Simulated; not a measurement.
# NH3S (triplet): one geometry, many settings at distance N1–H4 along a hydrogen transfer = 1.637 Å, part 2 of 2

Gaussian basis; the settings change from run to run. The steps go on from the part before.

## (8) BCCD(T) on ROHF/cc-pVDZ

Input file in.yaml:

```yaml
crystal:
  periodic: [false, false, false]
  atoms:
    - {symbol: N, position_ang: [-1.991848, -0.011611, -0.018071]}
    - {symbol: H, position_ang: [-2.289128, 0.956222, -0.018071]}
    - {symbol: H, position_ang: [-2.289127, -0.413910, 0.862188]}
    - {symbol: H, position_ang: [-0.354848, -0.011611, -0.018072]}
    - {symbol: S, position_ang: [1.025152, -0.011610, -0.018072]}
basis:
  gaussian: {orbitals: cc-pVDZ}
magnetization: {spin_polarized: false, initial_magnetization: 2}
correlation: {method: bccd_t, electrons: outside_noble_gas, diis_vectors: 2}
accuracy: high
```

Run with:

```bash
$ dft run in.yaml --threads 1 --pin off --events-out ev --progress --plain --max-ram 2393MiB
```

Output:

```text
Functional definition: HF
  name "HF"
  cite "Fock, Z. Phys. 61, 126 (1930) doi:10.1007/BF01340294"
  parent pbe
  exchange = exact_x
  correlation = 0
983 factors; integrals over basis functions are off by at most 3.7e-9 eV
mean field evaluation 1: about -12337.2132 eV, gradient 3.8e1 eV
mean field evaluation 2: about -12337.2138 eV, gradient 3.9e1 eV
mean field evaluation 4: about -12338.5155 eV, gradient 2.7e1 eV
mean field evaluation 8: about -12343.7504 eV, gradient 9.5e0 eV
mean field evaluation 16: about -12344.0794 eV, gradient 5.2e-3 eV
mean field evaluation 32: about -12344.0904 eV, gradient 2.5e-2 eV
mean field evaluation 64: about -12344.0794 eV, gradient 5.0e-6 eV
mean field evaluation 96: about -12344.0794 eV, gradient 5.5e-9 eV
mean field evaluation 128: about -12344.0794 eV, gradient 6.6e-6 eV
mean field evaluation 160: about -12344.0794 eV, gradient 6.4e-9 eV
mean field evaluation 192: about -12344.0794 eV, gradient 1.1e-8 eV
mean field evaluation 224: about -12335.5301 eV, gradient 1.6e1 eV
mean field evaluation 256: about -12344.0794 eV, gradient 2.3e-3 eV
mean field evaluation 288: about -12339.6729 eV, gradient 2.1e1 eV
mean field evaluation 320: about -12344.0794 eV, gradient 9.6e-3 eV
mean field evaluation 352: about -12336.8412 eV, gradient 1.5e1 eV
mean field evaluation 384: about -12336.2105 eV, gradient 7.5e0 eV
mean field evaluation 416: about -12334.5552 eV, gradient 4.7e0 eV
mean field evaluation 448: about -12344.0901 eV, gradient 6.8e-1 eV
mean field -12344.09340502 eV, -453.6370655076 hartree, gradient 2.3e-8 eV, S^2 2.000000; 11 other end points of the search recorded, 0 dependent functions left out
mean field evaluation 480: about -12338.7468 eV, gradient 2.4e1 eV
mean field evaluation 512: about -12344.3369 eV, gradient 2.9e-3 eV
mean field evaluation 544: about -12342.6961 eV, gradient 3.5e0 eV
determinant -12344.09340502 eV, -453.6370655076 hartree, with singles and doubles -12352.57605891 eV, -453.9487972880 hartree
determinant -12344.07936981 eV, -453.6365497230 hartree, with singles and doubles -12352.56198596 eV, -453.9482801167 hartree
determinant -12344.09340502 eV, -453.6370655076 hartree, with singles and doubles -12352.57798749 eV, -453.9488681621 hartree
determinant -12344.07936981 eV, -453.6365497230 hartree, with singles and doubles -12352.56381330 eV, -453.9483472704 hartree
6 core orbitals not correlated: weight in the atoms' cores, before any rotation towards them, 1.000 or more for the frozen orbitals, at most 0.000 for the correlated occupied ones
reference -12344.09340502 eV, -453.6370655076 hartree; 8, 6 occupied and 33, 35 virtual orbitals, 983 factors
second order -7.29081291 eV of doubles, -0.15266309 eV of singles
cycle   1  -8.48337773 eV  change    1.2e-3 eV  update   4.2e-3
cycle   2  -8.48272428 eV  change    6.5e-4 eV  update   1.8e-3
cycle   3  -8.48130499 eV  change    1.4e-3 eV  update   9.9e-4
cycle   4  -8.48130647 eV  change   -1.5e-6 eV  update   3.8e-4
cycle   5  -8.48134927 eV  change   -4.3e-5 eV  update   2.4e-4
cycle   6  -8.48139233 eV  change   -4.3e-5 eV  update   1.8e-4
cycle   7  -8.48140230 eV  change   -1.0e-5 eV  update   1.4e-4
cycle   8  -8.48142344 eV  change   -2.1e-5 eV  update   9.8e-5
cycle   9  -8.48142730 eV  change   -3.9e-6 eV  update   6.0e-5
cycle  10  -8.48143197 eV  change   -4.7e-6 eV  update   3.6e-5
cycle  11  -8.48143239 eV  change   -4.2e-7 eV  update   2.1e-5
cycle  12  -8.48143308 eV  change   -6.9e-7 eV  update   1.3e-5
cycle  13  -8.48143292 eV  change    1.5e-7 eV  update   1.0e-5
cycle  14  -8.48143282 eV  change    1.0e-7 eV  update   8.2e-6
cycle  15  -8.48143239 eV  change    4.4e-7 eV  update   7.1e-6
cycle  16  -8.48143196 eV  change    4.2e-7 eV  update   5.6e-6
cycle  17  -8.48143178 eV  change    1.8e-7 eV  update   4.4e-6
cycle  18  -8.48143171 eV  change    7.1e-8 eV  update   3.2e-6
cycle  19  -8.48143181 eV  change   -9.7e-8 eV  update   2.2e-6
cycle  20  -8.48143176 eV  change    5.1e-8 eV  update   1.4e-6
cycle  21  -8.48143174 eV  change    2.5e-8 eV  update   8.4e-7
cycle  22  -8.48143187 eV  change   -1.3e-7 eV  update   6.7e-7
cycle  23  -8.48143192 eV  change   -4.9e-8 eV  update   5.2e-7
cycle  24  -8.48143198 eV  change   -6.7e-8 eV  update   4.5e-7
cycle  25  -8.48143198 eV  change   -1.8e-9 eV  update   3.5e-7
cycle  26  -8.48143200 eV  change   -1.7e-8 eV  update   2.7e-7
cycle  27  -8.48143200 eV  change  -2.2e-10 eV  update   2.0e-7
cycle  28  -8.48143197 eV  change    2.8e-8 eV  update   1.5e-7
cycle  29  -8.48143193 eV  change    4.8e-8 eV  update   1.0e-7
cycle  30  -8.48143191 eV  change    1.4e-8 eV  update   6.8e-8
cycle  31  -8.48143192 eV  change   -1.2e-8 eV  update   5.3e-8
cycle  32  -8.48143194 eV  change   -1.8e-8 eV  update   4.1e-8
cycle  33  -8.48143194 eV  change   6.2e-10 eV  update   3.2e-8
cycle  34  -8.48143193 eV  change    1.1e-8 eV  update   2.8e-8
cycle  35  -8.48143193 eV  change   -3.7e-9 eV  update   2.3e-8
cycle  36  -8.48143152 eV  change    4.1e-7 eV  update   8.4e-8
cycle  37  -8.48143148 eV  change    4.0e-8 eV  update   3.2e-8
cycle  38  -8.48143146 eV  change    1.9e-8 eV  update   1.7e-8
cycle  39  -8.48143146 eV  change    1.1e-9 eV  update   1.3e-8
cycle  40  -8.48143146 eV  change    3.8e-9 eV  update   1.0e-8
cycle  41  -8.48143146 eV  change   -1.9e-9 eV  update   6.7e-9
cycle  42  -8.48143146 eV  change  -5.9e-10 eV  update   3.7e-9
cycle  43  -8.48143146 eV  change   -2.1e-9 eV  update   2.6e-9
cycle  44  -8.48143146 eV  change  -1.5e-10 eV  update   1.5e-9
perturbative correction -0.17027475 eV, -0.0062574818 hartree
Total energy: -12352.74511124 eV, -453.9550098467 hartree
```

Wall time 12 s (1 thread of Arm Neoverse V2, shared host).

From the report: correlation -8.6517 eV; largest double amplitude 0.04.

## (9) BCCD on UHF/cc-pVDZ

in.yaml, as its differences from that of step 8:

```diff
@@ -10,4 +10,5 @@
   gaussian: {orbitals: cc-pVDZ}
-magnetization: {spin_polarized: false, initial_magnetization: 2}
-correlation: {method: bccd_t, electrons: outside_noble_gas, diis_vectors: 2}
-accuracy: high
+magnetization: {spin_polarized: true, initial_magnetization: 2}
+hamiltonian: {pseudopotentials: {relativity: scalar}}
+correlation: {method: bccd, electrons: outside_noble_gas}
+output: {forces: true}
```

Same command.

Output:

```text
Functional definition: HF
  name "HF"
  cite "Fock, Z. Phys. 61, 126 (1930) doi:10.1007/BF01340294"
  parent pbe
  exchange = exact_x
  correlation = 0
463 factors; integrals over basis functions are off by at most 1.5e-3 eV
mean field evaluation 1: about -12365.5113 eV, gradient 2.5e1 eV
mean field evaluation 2: about -12365.5124 eV, gradient 2.5e1 eV
mean field evaluation 4: about -12369.9140 eV, gradient 6.1e0 eV
mean field evaluation 8: about -12371.2038 eV, gradient 2.3e-1 eV
mean field evaluation 16: about -12371.2040 eV, gradient 5.4e-1 eV
mean field evaluation 32: about -12371.2195 eV, gradient 3.2e-2 eV
mean field evaluation 64: about -12371.2050 eV, gradient 1.4e-4 eV
mean field evaluation 96: about -12371.2195 eV, gradient 4.9e-3 eV
mean field evaluation 128: about -12371.2050 eV, gradient 1.8e-3 eV
mean field evaluation 160: about -12367.5785 eV, gradient 3.2e0 eV
mean field evaluation 192: about -12369.1112 eV, gradient 1.1e-3 eV
mean field evaluation 224: about -12371.2195 eV, gradient 2.6e-2 eV
mean field evaluation 256: about -12371.2049 eV, gradient 5.6e-2 eV
mean field evaluation 288: about -12363.9616 eV, gradient 1.8e0 eV
mean field evaluation 320: about -12371.2196 eV, gradient 9.6e-4 eV
mean field evaluation 352: about -12367.8841 eV, gradient 2.8e-2 eV
mean field evaluation 384: about -12369.1133 eV, gradient 5.3e-4 eV
mean field -12371.21957676 eV, -454.6339339322 hartree, gradient 3.2e-9 eV, S^2 2.019851; 12 other end points of the search recorded, 0 dependent functions left out
determinant -12371.21957676 eV, -454.6339339322 hartree, with singles and doubles -12379.46782756 eV, -454.9370515582 hartree
determinant -12371.20502888 eV, -454.6333993074 hartree, with singles and doubles -12379.45373072 eV, -454.9365335089 hartree
determinant -12369.11332150 eV, -454.5565304790 hartree, with singles and doubles -12377.41785795 eV, -454.8617165644 hartree
determinant -12369.11122499 eV, -454.5564534338 hartree, with singles and doubles -12377.42744998 eV, -454.8620690651 hartree
determinant -12367.99479586 eV, -454.5154254199 hartree, with singles and doubles -12376.80188785 eV, -454.8390800810 hartree
determinant -12367.88412314 eV, -454.5113582725 hartree, with singles and doubles -12376.20128543 eV, -454.8170083491 hartree
determinant -12371.21957676 eV, -454.6339339322 hartree, with singles and doubles -12379.46905217 eV, -454.9370965616 hartree
determinant -12371.20502888 eV, -454.6333993074 hartree, with singles and doubles -12379.45491474 eV, -454.9365770209 hartree
6 core orbitals not correlated: weight in the atoms' cores, before any rotation towards them, 1.000 or more for the frozen orbitals, at most 0.000 for the correlated occupied ones
reference -12371.21957676 eV, -454.6339339322 hartree; 8, 6 occupied and 33, 35 virtual orbitals, 463 factors
second order -7.18904265 eV of doubles, -0.00000000 eV of singles
cycle   1  -8.24207538 eV  change    7.4e-3 eV  update   2.8e-3
cycle   2  -8.24217184 eV  change   -9.6e-5 eV  update   8.4e-4
cycle   3  -8.24174392 eV  change    4.3e-4 eV  update   5.5e-4
cycle   4  -8.24183297 eV  change   -8.9e-5 eV  update   2.6e-4
cycle   5  -8.24191273 eV  change   -8.0e-5 eV  update   1.4e-4
cycle   6  -8.24189864 eV  change    1.4e-5 eV  update   9.2e-5
cycle   7  -8.24189237 eV  change    6.3e-6 eV  update   6.4e-5
cycle   8  -8.24190744 eV  change   -1.5e-5 eV  update   4.1e-5
cycle   9  -8.24190690 eV  change    5.4e-7 eV  update   2.1e-5
cycle  10  -8.24190291 eV  change    4.0e-6 eV  update   8.1e-6
cycle  11  -8.24190316 eV  change   -2.5e-7 eV  update   3.0e-6
cycle  12  -8.24190302 eV  change    1.4e-7 eV  update   1.2e-6
cycle  13  -8.24190333 eV  change   -3.2e-7 eV  update   5.4e-7
cycle  14  -8.24190329 eV  change    4.6e-8 eV  update   3.1e-7
cycle  15  -8.24190325 eV  change    4.0e-8 eV  update   1.8e-7
cycle  16  -8.24190334 eV  change   -9.6e-8 eV  update   1.0e-7
cycle  17  -8.24190332 eV  change    2.0e-8 eV  update   5.0e-8
cycle  18  -8.24190329 eV  change    3.3e-8 eV  update   2.5e-8
cycle  19  -8.24190328 eV  change    1.2e-8 eV  update   1.7e-8
cycle  20  -8.24190327 eV  change    7.4e-9 eV  update   1.3e-8
cycle  21  -8.24190326 eV  change    8.2e-9 eV  update   9.8e-9
cycle  22  -8.24190326 eV  change    1.4e-9 eV  update   8.4e-9
cycle  23  -8.24190326 eV  change   -1.4e-9 eV  update   7.5e-9
cycle  24  -8.24190327 eV  change   -3.5e-9 eV  update   6.6e-9
the calculation of the forces begins
the multipliers restart with 30 DIIS vectors
Total energy: -12379.46148003 eV, -454.9368182907 hartree
Relativity: scalar
Atom 0 at    -1.991848    -0.011611    -0.018071 Å, force     0.117196    -0.783807    -1.220003 eV/Å
Atom 1 at    -2.289128     0.956222    -0.018071 Å, force    -0.371829     0.937020     0.288631 eV/Å
Atom 2 at    -2.289127    -0.413910     0.862188 Å, force    -0.371829    -0.126977     0.972210 eV/Å
Atom 3 at    -0.354848    -0.011611    -0.018072 Å, force     0.125548    -0.079479    -0.123710 eV/Å
Atom 4 at     1.025152    -0.011610    -0.018072 Å, force     0.500914     0.053243     0.082874 eV/Å
Dipole moment:    -0.576251     0.169391     0.263659 e Å
```

Run time: 38 s. Hardware: 1 thread of Arm Neoverse V2, shared host.

From the report: ⟨S²⟩ of the determinant 2.020 (pure triplet: 2.00); correlation -8.2419 eV; largest double amplitude 0.04.

## (10) The runs in one table

Where basis and cores are those of an earlier UCCSDT(Q)/cc-pVDZ run (-12352.7804 eV), and the state is the same kind, the miss against it is given.

| level | correlated | functions | energy (eV) | from UCCSDT(Q) (meV) | time |
| --- | --- | --- | --- | --- | --- |
| CASSCF(4,3)/cc-pVDZ |  | 47 | -12344.0934 | 8687.0 | 3.8 s |
| CCSD/6-31G* (on PBE orbitals) | outside noble gas | 40 | -12350.7614 |  | 8.5 s |
| HF/def2-SVP |  | 47 | -12339.2197 |  | 0.63 s |
| CCSDT on ROHF/STO-3G (relativity set) | outside noble gas | 17 | -12230.4700 |  | 0.99 s |
| CCSDT(Q)/B/6-31G (on r2SCAN orbitals) | outside noble gas | 28 | -12346.4262 |  | 18 s |
| BCCD/6-31G* (on PBE0 orbitals) | valence | 40 | -12350.8303 |  | 25 s |
| BCCD(T) on ROHF/cc-pVDZ | outside noble gas | 47 | -12352.7451 | 35.3 | 12 s |
| BCCD on UHF/cc-pVDZ (relativity set) | outside noble gas | 47 | -12379.4615 |  | 38 s |

## (11) Outcome

This closing draws on all 2 parts.

| quantity | value |
| --- | --- |
| runs | 8 |
| quickest | HF/def2-SVP, 0.63 s |
| slowest | BCCD on UHF/cc-pVDZ (relativity set), 38 s |

**Reading.** Total energies in different bases, with other cores or another treatment of relativity can't be set against each other. BCCD on UHF/cc-pVDZ (relativity set) took 60 times as long as HF/def2-SVP; the jobs differ in more than the method. Hartree-Fock, CASSCF and CASCI lack dynamic correlation by design.
